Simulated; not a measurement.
Task: Ni (fcc (Cu type), space group No. 225) is relaxed with r²SCAN in a plane-wave PAW code. What lattice parameters of the conventional cell result?

Result: a = 3.478 Å.

Measured, for comparison: a (Å) 3.508 [static lattice; 0 K; as given in Daniel Mejia-Rodriguez, S. B. Trickey, Physical review. B. (2018), arXiv:1807.09216] against 3.478. The calculation is for a static lattice.

Space group Fm-3m (fcc (Cu type)). The cell was relaxed with r²SCAN under the symmetry of its start. Magnetic state: ferromagnetic, chosen from 4 collinear starts compared on coarse meshes (ties went to the first, and starts can fall back to one state), not a proven ground state. Textbook magnetic order: ferromagnetic. Other orbital occupations within this spin state were not tried.

Potentials: the later of the program's two PAW sets.
